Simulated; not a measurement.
# NH4+ (singlet): B2PLYP, RKS PBE0, RPA-PBE over a scan of the scale of all distances, cc-pVDZ

Aim: run NH4+ (singlet) with these functionals over a scan of the scale of all distances, and hold them against the top wave-function level at the same points.

The runs use an electronic-structure code, Gaussian basis; cc-pVDZ, all electrons in the functionals, frozen cores in the correlation of double hybrids and RPA.

The runs, in order: B2PLYP, RKS PBE0, RPA-PBE, at 0.864; 1.000; 1.114; 1.283; 1.527; 1.758; 1.965; 2.357 (not every functional at every point).

14 further runs of the same task are left out: 1 for a mislabelled method, 1 for a known fault of the program, 10 that didn't finish, 2 set aside as unsound or not needed.

## (1) The system

The geometry derives from a PBE0/def2-TZVP stationary point (not a proven minimum). All distances are scaled together.

5 atoms, charge 1, spin multiplicity 1.

Atoms are counted from 1 here; the program's logs count them from 0.

Bond lengths: N1–H2 1.024 Å, N1–H3 1.024 Å, N1–H4 1.024 Å, N1–H5 1.024 Å. Angles: H2–N1–H3 109.5°, H2–N1–H4 109.5°, H2–N1–H5 109.5°, H3–N1–H4 109.5°, H3–N1–H5 109.5°, H4–N1–H5 109.5°.

No dispersion term is added.

The geometry shown and the zero of energy belong to the point 1.000. The yardstick, RCCSDT(Q), and other wave-function levels (R restricted, U unrestricted, valence and pair active spaces) come from earlier runs.

## (2) B2PLYP, 0.864

Contents of in.yaml:

```yaml
crystal:
  periodic: [false, false, false]
  atoms:
    - {symbol: N, position_ang: [0.000000, 0.000000, 0.000000]}
    - {symbol: H, position_ang: [0.510057, 0.511749, 0.509945]}
    - {symbol: H, position_ang: [-0.512284, -0.508245, 0.511215]}
    - {symbol: H, position_ang: [-0.508881, 0.509412, -0.513447]}
    - {symbol: H, position_ang: [0.511109, -0.512917, -0.507713]}
basis:
  gaussian: {orbitals: cc-pVDZ}
total_charge: 1
hamiltonian: {xc: {name: B2PLYP}}
correlation: {electrons: outside_noble_gas}
```

Started as:

```bash
$ dft run in.yaml --threads 1 --pin off --events-out ev --progress --plain --max-ram 2393MiB
```

Log:

```text
Functional definition: B2PLYP
  name "B2PLYP"
  cite "Grimme, J. Chem. Phys. 124, 034108 (2006) doi:10.1063/1.2148954"
  cite "Becke, Phys. Rev. A 38, 3098 (1988) doi:10.1103/PhysRevA.38.3098"
  cite "Lee, Yang & Parr, Phys. Rev. B 37, 785 (1988) doi:10.1103/PhysRevB.37.785"
  parameter a = 0.53
  parameter c = 0.27
  exchange = (1 - a)*b88_x + a*exact_x
  correlation = (1 - c)*lyp_c + c*(mp2_os + mp2_ss)
304 factors; integrals over basis functions are off by at most 6.2e-4 eV
mean field evaluation 1: about -1535.0089 eV, gradient 6.8e1 eV
mean field evaluation 2: about -1535.0051 eV, gradient 6.8e1 eV
mean field evaluation 4: about -1542.6694 eV, gradient 1.1e0 eV
mean field evaluation 8: about -1542.6714 eV, gradient 3.0e-4 eV
mean field -1542.67144980 eV, -56.6921301199 hartree, gradient 1.6e-6 eV, S^2 0.000000; 0 other end points of the search recorded, 0 dependent functions left out
1 core orbitals not correlated: weight in the atoms' cores, before any rotation towards them, 1.000 or more for the frozen orbitals, at most 0.000 for the correlated occupied ones
reference -1542.67151953 eV, -56.6921326825 hartree; 4, 4 occupied and 29, 29 virtual orbitals, 304 factors
second order -5.53515779 eV of doubles, -0.00000000 eV of singles
Total energy: -1544.16601214 eV, -56.7470542727 hartree
```

Wall time 0.4 s (1 thread of Intel Xeon Platinum 8375C at 2.90GHz, shared host).

## (3) B2PLYP, 1.000

Contents of in.yaml:

```yaml
crystal:
  periodic: [false, false, false]
  atoms:
    - {symbol: N, position_ang: [0.000000, 0.000000, 0.000000]}
    - {symbol: H, position_ang: [0.590343, 0.592302, 0.590214]}
    - {symbol: H, position_ang: [-0.592921, -0.588246, 0.591684]}
    - {symbol: H, position_ang: [-0.588983, 0.589598, -0.594267]}
    - {symbol: H, position_ang: [0.591561, -0.593654, -0.587631]}
basis:
  gaussian: {orbitals: cc-pVDZ}
total_charge: 1
hamiltonian: {xc: {name: B2PLYP}}
correlation: {electrons: outside_noble_gas}
```

The command is unchanged.

Log, shortened:

```text
Functional definition: B2PLYP
  name "B2PLYP"
  cite "Grimme, J. Chem. Phys. 124, 034108 (2006) doi:10.1063/1.2148954"
  cite "Becke, Phys. Rev. A 38, 3098 (1988) doi:10.1103/PhysRevA.38.3098"
  cite "Lee, Yang & Parr, Phys. Rev. B 37, 785 (1988) doi:10.1103/PhysRevB.37.785"
[...]
304 factors; integrals over basis functions are off by at most 1.3e-3 eV
[...]
mean field -1544.99271763 eV, -56.7774351392 hartree, gradient 2.5e-6 eV, S^2 0.000000; 0 other end points of the search recorded, 0 dependent functions left out
1 core orbitals not correlated: weight in the atoms' cores, before any rotation towards them, 1.000 or more for the frozen orbitals, at most 0.000 for the correlated occupied ones
reference -1544.99280170 eV, -56.7774382288 hartree; 4, 4 occupied and 29, 29 virtual orbitals, 304 factors
second order -6.03447454 eV of doubles, -0.00000000 eV of singles
Total energy: -1546.62210983 eV, -56.8373141980 hartree
```

Wall time 0.42 s (1 thread of Intel Xeon Platinum 8375C at 2.90GHz, shared host).

## (4) B2PLYP, 1.114

Contents of in.yaml:

```yaml
crystal:
  periodic: [false, false, false]
  atoms:
    - {symbol: N, position_ang: [0.000000, 0.000000, 0.000000]}
    - {symbol: H, position_ang: [0.657642, 0.659825, 0.657498]}
    - {symbol: H, position_ang: [-0.660514, -0.655306, 0.659136]}
    - {symbol: H, position_ang: [-0.656127, 0.656812, -0.662013]}
    - {symbol: H, position_ang: [0.658999, -0.661330, -0.654621]}
basis:
  gaussian: {orbitals: cc-pVDZ}
total_charge: 1
hamiltonian: {xc: {name: B2PLYP}}
correlation: {electrons: outside_noble_gas}
```

Launched as before.

Log, shortened:

```text
Functional definition: B2PLYP
  name "B2PLYP"
  cite "Grimme, J. Chem. Phys. 124, 034108 (2006) doi:10.1063/1.2148954"
  cite "Becke, Phys. Rev. A 38, 3098 (1988) doi:10.1103/PhysRevA.38.3098"
  cite "Lee, Yang & Parr, Phys. Rev. B 37, 785 (1988) doi:10.1103/PhysRevB.37.785"
[...]
312 factors; integrals over basis functions are off by at most 9.1e-4 eV
[...]
mean field -1544.03717001 eV, -56.7423194118 hartree, gradient 3.5e-6 eV, S^2 0.000000; 0 other end points of the search recorded, 0 dependent functions left out
1 core orbitals not correlated: weight in the atoms' cores, before any rotation towards them, 1.000 or more for the frozen orbitals, at most 0.000 for the correlated occupied ones
reference -1544.03725921 eV, -56.7423226898 hartree; 4, 4 occupied and 29, 29 virtual orbitals, 312 factors
second order -6.51018358 eV of doubles, -0.00000000 eV of singles
Total energy: -1545.79500877 eV, -56.8069187949 hartree
```

It took 0.42 s on 1 thread of Intel Xeon Platinum 8375C at 2.90GHz, shared host.

From 1.000: +19.1 kcal/mol.

## (5) B2PLYP, 1.283

Contents of in.yaml:

```yaml
crystal:
  periodic: [false, false, false]
  atoms:
    - {symbol: N, position_ang: [0.000000, 0.000000, 0.000000]}
    - {symbol: H, position_ang: [0.757410, 0.759924, 0.757244]}
    - {symbol: H, position_ang: [-0.760718, -0.754720, 0.759131]}
    - {symbol: H, position_ang: [-0.755665, 0.756454, -0.762444]}
    - {symbol: H, position_ang: [0.758973, -0.761658, -0.753931]}
basis:
  gaussian: {orbitals: cc-pVDZ}
total_charge: 1
hamiltonian: {xc: {name: B2PLYP}}
correlation: {electrons: outside_noble_gas}
```

Launched as before.

Log, shortened:

```text
Functional definition: B2PLYP
  name "B2PLYP"
  cite "Grimme, J. Chem. Phys. 124, 034108 (2006) doi:10.1063/1.2148954"
  cite "Becke, Phys. Rev. A 38, 3098 (1988) doi:10.1103/PhysRevA.38.3098"
  cite "Lee, Yang & Parr, Phys. Rev. B 37, 785 (1988) doi:10.1103/PhysRevB.37.785"
[...]
318 factors; integrals over basis functions are off by at most 1.1e-3 eV
[...]
mean field -1540.69898884 eV, -56.6196435165 hartree, gradient 3.6e-6 eV, S^2 0.000000; 0 other end points of the search recorded, 0 dependent functions left out
1 core orbitals not correlated: weight in the atoms' cores, before any rotation towards them, 1.000 or more for the frozen orbitals, at most 0.000 for the correlated occupied ones
reference -1540.69908531 eV, -56.6196470617 hartree; 4, 4 occupied and 29, 29 virtual orbitals, 318 factors
second order -7.33659264 eV of doubles, -0.00000000 eV of singles
Total energy: -1542.67996532 eV, -56.6924430595 hartree
```

It took 0.42 s on 1 thread of Intel Xeon Platinum 8375C at 2.90GHz, shared host.

From 1.000: +90.9 kcal/mol.

## (6) B2PLYP, 1.527

Contents of in.yaml:

```yaml
crystal:
  periodic: [false, false, false]
  atoms:
    - {symbol: N, position_ang: [0.000000, 0.000000, 0.000000]}
    - {symbol: H, position_ang: [0.901454, 0.904446, 0.901256]}
    - {symbol: H, position_ang: [-0.905391, -0.898252, 0.903502]}
    - {symbol: H, position_ang: [-0.899377, 0.900316, -0.907445]}
    - {symbol: H, position_ang: [0.903314, -0.906509, -0.897313]}
basis:
  gaussian: {orbitals: cc-pVDZ}
total_charge: 1
magnetization: {spin_polarized: true, initial_magnetization: 0}
hamiltonian: {xc: {name: B2PLYP}}
correlation: {electrons: outside_noble_gas}
```

The command is unchanged.

Log, shortened:

```text
Functional definition: B2PLYP
  name "B2PLYP"
  cite "Grimme, J. Chem. Phys. 124, 034108 (2006) doi:10.1063/1.2148954"
  cite "Becke, Phys. Rev. A 38, 3098 (1988) doi:10.1103/PhysRevA.38.3098"
  cite "Lee, Yang & Parr, Phys. Rev. B 37, 785 (1988) doi:10.1103/PhysRevB.37.785"
[...]
330 factors; integrals over basis functions are off by at most 3.9e-4 eV
[...]
mean field -1534.97100575 eV, -56.4091440204 hartree, gradient 3.3e-6 eV, S^2 0.000000; 4 other end points of the search recorded, 0 dependent functions left out
1 core orbitals not correlated: weight in the atoms' cores, before any rotation towards them, 1.000 or more for the frozen orbitals, at most 0.000 for the correlated occupied ones
reference -1534.97113389 eV, -56.4091487298 hartree; 4, 4 occupied and 29, 29 virtual orbitals, 330 factors
second order -8.82665272 eV of doubles, -0.00000000 eV of singles
Total energy: -1537.35433013 eV, -56.4967295760 hartree
```

Run time: 0.99 s. Hardware: 1 thread of Intel Xeon Platinum 8375C at 2.90GHz, shared host.

From the report: ⟨S²⟩ of the determinant 0.000 (pure singlet: 0.00).

From 1.000: +213.7 kcal/mol.

## (7) B2PLYP, 1.758

Contents of in.yaml:

```yaml
crystal:
  periodic: [false, false, false]
  atoms:
    - {symbol: N, position_ang: [0.000000, 0.000000, 0.000000]}
    - {symbol: H, position_ang: [1.037823, 1.041267, 1.037596]}
    - {symbol: H, position_ang: [-1.042355, -1.034137, 1.040181]}
    - {symbol: H, position_ang: [-1.035432, 1.036513, -1.044721]}
    - {symbol: H, position_ang: [1.039964, -1.043643, -1.033056]}
basis:
  gaussian: {orbitals: cc-pVDZ}
total_charge: 1
magnetization: {spin_polarized: true, initial_magnetization: 0}
hamiltonian: {xc: {name: B2PLYP}}
correlation: {electrons: outside_noble_gas}
```

Launched as before.

Log, shortened:

```text
Functional definition: B2PLYP
  name "B2PLYP"
  cite "Grimme, J. Chem. Phys. 124, 034108 (2006) doi:10.1063/1.2148954"
  cite "Becke, Phys. Rev. A 38, 3098 (1988) doi:10.1103/PhysRevA.38.3098"
  cite "Lee, Yang & Parr, Phys. Rev. B 37, 785 (1988) doi:10.1103/PhysRevB.37.785"
[...]
310 factors; integrals over basis functions are off by at most 1.5e-3 eV
[...]
mean field -1530.49679727 eV, -56.2447198918 hartree, gradient 1.9e-6 eV, S^2 0.989477; 4 other end points of the search recorded, 0 dependent functions left out
1 core orbitals not correlated: weight in the atoms' cores, before any rotation towards them, 1.000 or more for the frozen orbitals, at most 0.000 for the correlated occupied ones
reference -1530.49691017 eV, -56.2447240408 hartree; 4, 4 occupied and 29, 29 virtual orbitals, 310 factors
second order -6.69485893 eV of doubles, -0.00000000 eV of singles
Total energy: -1532.30452209 eV, -56.3111525534 hartree
```

Wall time 2.3 s (1 thread of Intel Xeon Platinum 8375C at 2.90GHz, shared host).

From the report: ⟨S²⟩ of the determinant 0.989 (pure singlet: 0.00). The determinant is far from a pure spin state, so its energy mixes those of several spin states (harmless only where they are near-degenerate, as at dissociation).

From 1.000: +330.2 kcal/mol.

## (8) B2PLYP, 1.965

Contents of in.yaml:

```yaml
crystal:
  periodic: [false, false, false]
  atoms:
    - {symbol: N, position_ang: [0.000000, 0.000000, 0.000000]}
    - {symbol: H, position_ang: [1.160024, 1.163874, 1.159770]}
    - {symbol: H, position_ang: [-1.165090, -1.155904, 1.162659]}
    - {symbol: H, position_ang: [-1.157351, 1.158559, -1.167734]}
    - {symbol: H, position_ang: [1.162417, -1.166529, -1.154695]}
basis:
  gaussian: {orbitals: cc-pVDZ}
total_charge: 1
magnetization: {spin_polarized: true, initial_magnetization: 0}
hamiltonian: {xc: {name: B2PLYP}}
correlation: {electrons: outside_noble_gas}
```

The command is unchanged.

Log, shortened:

```text
Functional definition: B2PLYP
  name "B2PLYP"
  cite "Grimme, J. Chem. Phys. 124, 034108 (2006) doi:10.1063/1.2148954"
  cite "Becke, Phys. Rev. A 38, 3098 (1988) doi:10.1103/PhysRevA.38.3098"
  cite "Lee, Yang & Parr, Phys. Rev. B 37, 785 (1988) doi:10.1103/PhysRevB.37.785"
[...]
310 factors; integrals over basis functions are off by at most 8.7e-4 eV
[...]
mean field -1528.28898327 eV, -56.1635842236 hartree, gradient 8.4e-6 eV, S^2 1.901876; 6 other end points of the search recorded, 0 dependent functions left out
1 core orbitals not correlated: weight in the atoms' cores, before any rotation towards them, 1.000 or more for the frozen orbitals, at most 0.000 for the correlated occupied ones
reference -1528.28910366 eV, -56.1635886479 hartree; 4, 4 occupied and 29, 29 virtual orbitals, 310 factors
second order -4.47868671 eV of doubles, -0.00000000 eV of singles
Total energy: -1529.49834907 eV, -56.2080275972 hartree
```

Run time: 2.7 s. Hardware: 1 thread of Intel Xeon Platinum 8375C at 2.90GHz, shared host.

From the report: ⟨S²⟩ of the determinant 1.902 (pure singlet: 0.00). The determinant is far from a pure spin state, so its energy mixes those of several spin states (harmless only where they are near-degenerate, as at dissociation).

From 1.000: +394.9 kcal/mol.

## (9) B2PLYP, 2.357

Contents of in.yaml:

```yaml
crystal:
  periodic: [false, false, false]
  atoms:
    - {symbol: N, position_ang: [0.000000, 0.000000, 0.000000]}
    - {symbol: H, position_ang: [1.391439, 1.396056, 1.391134]}
    - {symbol: H, position_ang: [-1.397515, -1.386497, 1.394600]}
    - {symbol: H, position_ang: [-1.388233, 1.389682, -1.400687]}
    - {symbol: H, position_ang: [1.394309, -1.399242, -1.385047]}
basis:
  gaussian: {orbitals: cc-pVDZ}
total_charge: 1
magnetization: {spin_polarized: true, initial_magnetization: 0}
hamiltonian: {xc: {name: B2PLYP}}
correlation: {electrons: outside_noble_gas}
```

Same command.

Log, shortened:

```text
Functional definition: B2PLYP
  name "B2PLYP"
  cite "Grimme, J. Chem. Phys. 124, 034108 (2006) doi:10.1063/1.2148954"
  cite "Becke, Phys. Rev. A 38, 3098 (1988) doi:10.1103/PhysRevA.38.3098"
  cite "Lee, Yang & Parr, Phys. Rev. B 37, 785 (1988) doi:10.1103/PhysRevB.37.785"
[...]
316 factors; integrals over basis functions are off by at most 6.5e-4 eV
[...]
mean field -1526.62045398 eV, -56.1022669032 hartree, gradient 5.7e-6 eV, S^2 2.677959; 3 other end points of the search recorded, 0 dependent functions left out
1 core orbitals not correlated: weight in the atoms' cores, before any rotation towards them, 1.000 or more for the frozen orbitals, at most 0.000 for the correlated occupied ones
reference -1526.62059816 eV, -56.1022722017 hartree; 4, 4 occupied and 29, 29 virtual orbitals, 316 factors
second order -2.88715420 eV of doubles, -0.00000000 eV of singles
Total energy: -1527.40012979 eV, -56.1309194609 hartree
```

Run time: 2.3 s. Hardware: 1 thread of Intel Xeon Platinum 8375C at 2.90GHz, shared host.

From the report: ⟨S²⟩ of the determinant 2.678 (pure singlet: 0.00). The determinant is far from a pure spin state, so its energy mixes those of several spin states (harmless only where they are near-degenerate, as at dissociation).

From 1.000: +443.3 kcal/mol.

## (10) RKS PBE0, 1.527

Contents of in.yaml:

```yaml
crystal:
  periodic: [false, false, false]
  atoms:
    - {symbol: N, position_ang: [0.000000, 0.000000, 0.000000]}
    - {symbol: H, position_ang: [0.901454, 0.904446, 0.901256]}
    - {symbol: H, position_ang: [-0.905391, -0.898252, 0.903502]}
    - {symbol: H, position_ang: [-0.899377, 0.900316, -0.907445]}
    - {symbol: H, position_ang: [0.903314, -0.906509, -0.897313]}
basis:
  gaussian: {orbitals: cc-pVDZ}
total_charge: 1
hamiltonian: {xc: {name: PBE0}}
```

The command is unchanged.

Log:

```text
Functional definition: PBE0
  name "PBE0"
  cite "Adamo & Barone, J. Chem. Phys. 110, 6158 (1999) doi:10.1063/1.478522"
  cite "Perdew, Burke & Ernzerhof, Phys. Rev. Lett. 77, 3865 (1996) doi:10.1103/PhysRevLett.77.3865"
  parent pbe
  parameter a = 0.25
  parameter kappa = 0.804
  parameter beta = 0.06672455060314922
  exchange = (1 - a)*pbe_x(kappa = kappa, mu = beta*pi^2/3) + a*exact_x
  correlation = pbe_c(beta = beta)
430 factors; their error is unknown
mean field evaluation 1: about -1515.1987 eV, gradient 9.6e1 eV
mean field evaluation 2: about -1461.1108 eV, gradient 1.3e2 eV
mean field evaluation 4: about -1536.5724 eV, gradient 1.5e1 eV
mean field evaluation 8: about -1537.0436 eV, gradient 2.4e-1 eV
mean field -1537.04377257 eV, -56.4853167961 hartree, gradient 5.1e-5 eV, S^2 0.000000; 0 other end points of the search recorded, 0 dependent functions left out
reference -1537.04379569 eV, -56.4853176460 hartree; 5, 5 occupied and 29, 29 virtual orbitals, 430 factors
Total energy: -1537.04379569 eV, -56.4853176460 hartree
```

It took 0.27 s on 1 thread of Intel Xeon Platinum 8375C at 2.90GHz, shared host.

## (11) RKS PBE0, 1.758

Contents of in.yaml:

```yaml
crystal:
  periodic: [false, false, false]
  atoms:
    - {symbol: N, position_ang: [0.000000, 0.000000, 0.000000]}
    - {symbol: H, position_ang: [1.037823, 1.041267, 1.037596]}
    - {symbol: H, position_ang: [-1.042355, -1.034137, 1.040181]}
    - {symbol: H, position_ang: [-1.035432, 1.036513, -1.044721]}
    - {symbol: H, position_ang: [1.039964, -1.043643, -1.033056]}
basis:
  gaussian: {orbitals: cc-pVDZ}
total_charge: 1
hamiltonian: {xc: {name: PBE0}}
```

Launched as before.

Log:

```text
Functional definition: PBE0
  name "PBE0"
  cite "Adamo & Barone, J. Chem. Phys. 110, 6158 (1999) doi:10.1063/1.478522"
  cite "Perdew, Burke & Ernzerhof, Phys. Rev. Lett. 77, 3865 (1996) doi:10.1103/PhysRevLett.77.3865"
  parent pbe
  parameter a = 0.25
  parameter kappa = 0.804
  parameter beta = 0.06672455060314922
  exchange = (1 - a)*pbe_x(kappa = kappa, mu = beta*pi^2/3) + a*exact_x
  correlation = pbe_c(beta = beta)
430 factors; their error is unknown
mean field evaluation 1: about -1499.7375 eV, gradient 1.1e2 eV
mean field evaluation 2: about -1410.6740 eV, gradient 1.2e2 eV
mean field evaluation 4: about -1524.2343 eV, gradient 5.5e1 eV
mean field evaluation 8: about -1532.4285 eV, gradient 1.5e0 eV
mean field evaluation 16: about -1532.4256 eV, gradient 4.5e-4 eV
mean field -1532.42564569 eV, -56.3156037635 hartree, gradient 1.4e-5 eV, S^2 0.000000; 0 other end points of the search recorded, 0 dependent functions left out
reference -1532.42566577 eV, -56.3156045015 hartree; 5, 5 occupied and 29, 29 virtual orbitals, 430 factors
Total energy: -1532.42566577 eV, -56.3156045015 hartree
```

It took 0.27 s on 1 thread of Intel Xeon Platinum 8375C at 2.90GHz, shared host.

## (12) RKS PBE0, 1.965

Contents of in.yaml:

```yaml
crystal:
  periodic: [false, false, false]
  atoms:
    - {symbol: N, position_ang: [0.000000, 0.000000, 0.000000]}
    - {symbol: H, position_ang: [1.160024, 1.163874, 1.159770]}
    - {symbol: H, position_ang: [-1.165090, -1.155904, 1.162659]}
    - {symbol: H, position_ang: [-1.157351, 1.158559, -1.167734]}
    - {symbol: H, position_ang: [1.162417, -1.166529, -1.154695]}
basis:
  gaussian: {orbitals: cc-pVDZ}
total_charge: 1
hamiltonian: {xc: {name: PBE0}}
```

Same command.

Log:

```text
Functional definition: PBE0
  name "PBE0"
  cite "Adamo & Barone, J. Chem. Phys. 110, 6158 (1999) doi:10.1063/1.478522"
  cite "Perdew, Burke & Ernzerhof, Phys. Rev. Lett. 77, 3865 (1996) doi:10.1103/PhysRevLett.77.3865"
  parent pbe
  parameter a = 0.25
  parameter kappa = 0.804
  parameter beta = 0.06672455060314922
  exchange = (1 - a)*pbe_x(kappa = kappa, mu = beta*pi^2/3) + a*exact_x
  correlation = pbe_c(beta = beta)
430 factors; their error is unknown
mean field evaluation 1: about -1485.4032 eV, gradient 1.2e2 eV
mean field evaluation 2: about -1378.3196 eV, gradient 9.7e1 eV
mean field evaluation 4: about -1438.3049 eV, gradient 1.7e2 eV
mean field evaluation 8: about -1529.0802 eV, gradient 9.3e-3 eV
mean field -1529.07556276 eV, -56.1924904870 hartree, gradient 2.2e-5 eV, S^2 0.000000; 0 other end points of the search recorded, 0 dependent functions left out
reference -1529.07558138 eV, -56.1924911709 hartree; 5, 5 occupied and 29, 29 virtual orbitals, 430 factors
Total energy: -1529.07558138 eV, -56.1924911709 hartree
```

Run time: 0.3 s. Hardware: 1 thread of Intel Xeon Platinum 8375C at 2.90GHz, shared host.

## (13) RKS PBE0, 2.357

Contents of in.yaml:

```yaml
crystal:
  periodic: [false, false, false]
  atoms:
    - {symbol: N, position_ang: [0.000000, 0.000000, 0.000000]}
    - {symbol: H, position_ang: [1.391439, 1.396056, 1.391134]}
    - {symbol: H, position_ang: [-1.397515, -1.386497, 1.394600]}
    - {symbol: H, position_ang: [-1.388233, 1.389682, -1.400687]}
    - {symbol: H, position_ang: [1.394309, -1.399242, -1.385047]}
basis:
  gaussian: {orbitals: cc-pVDZ}
total_charge: 1
hamiltonian: {xc: {name: PBE0}}
```

Launched as before.

Log:

```text
Functional definition: PBE0
  name "PBE0"
  cite "Adamo & Barone, J. Chem. Phys. 110, 6158 (1999) doi:10.1063/1.478522"
  cite "Perdew, Burke & Ernzerhof, Phys. Rev. Lett. 77, 3865 (1996) doi:10.1103/PhysRevLett.77.3865"
  parent pbe
  parameter a = 0.25
  parameter kappa = 0.804
  parameter beta = 0.06672455060314922
  exchange = (1 - a)*pbe_x(kappa = kappa, mu = beta*pi^2/3) + a*exact_x
  correlation = pbe_c(beta = beta)
430 factors; their error is unknown
mean field evaluation 1: about -1463.7114 eV, gradient 1.3e2 eV
mean field evaluation 2: about -1352.7653 eV, gradient 7.0e1 eV
mean field evaluation 4: about -1389.8821 eV, gradient 1.8e2 eV
mean field evaluation 8: about -1524.5705 eV, gradient 8.1e-2 eV
mean field -1524.56671670 eV, -56.0267934502 hartree, gradient 8.1e-5 eV, S^2 0.000000; 0 other end points of the search recorded, 0 dependent functions left out
reference -1524.56673909 eV, -56.0267942731 hartree; 5, 5 occupied and 29, 29 virtual orbitals, 430 factors
Total energy: -1524.56673909 eV, -56.0267942731 hartree
```

Run time: 0.3 s. Hardware: 1 thread of Intel Xeon Platinum 8375C at 2.90GHz, shared host.

(Continued in part 2 of 2.)
